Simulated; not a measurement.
For chalcopyrite ZnSiP₂, PBE-D4 (plane waves, PAW) gives:

```
Item                                  Result
------------------------------  ------------
equilibrium lattice constant a       5.355 Å
lattice parameter c                 10.422 Å
cohesive energy                 3.84 eV/atom
band gap                             1.28 eV
```

Task: What does HSE06 (PAW) give for the same quantities?

Result: 
- lattice constant a: 5.402 Å (grows by 0.9 %)
- lattice parameter c: 10.466 Å (grows by 0.4 %)
- cohesive energy: 3.50 eV/atom (shrinks by 0.34 eV/atom)
- band gap: 2.01 eV (rises by 0.73 eV)

For comparison: lattice constant a 5.399 Å (measured, 293 K, not corrected to a static lattice; as tabulated in Martinez et al. (2015), arXiv:1506.05371); lattice parameter c 10.450 Å (measured, 293 K, not corrected to a static lattice; as tabulated in Martinez et al. (2015), arXiv:1506.05371); band gap 2.1 eV (measured, temperature not stated, no zero-point or thermal correction, single crystal, optical, our sources range from 2.07 to 2.30; as tabulated in Martinez et al. (2015), arXiv:1506.05371).

Changes are worked out from the printed values.

Unless a cell is named, each level is at its own relaxed cell (PBE-D4 18.68, HSE06 19.09 Å³/atom).

Density-functional gaps are differences of (generalised) Kohn–Sham levels.

The program's density-functional and Hartree–Fock values are scalar-relativistic unless marked +SOC, with PAW data made under PBE.

The program is a first-principles code.
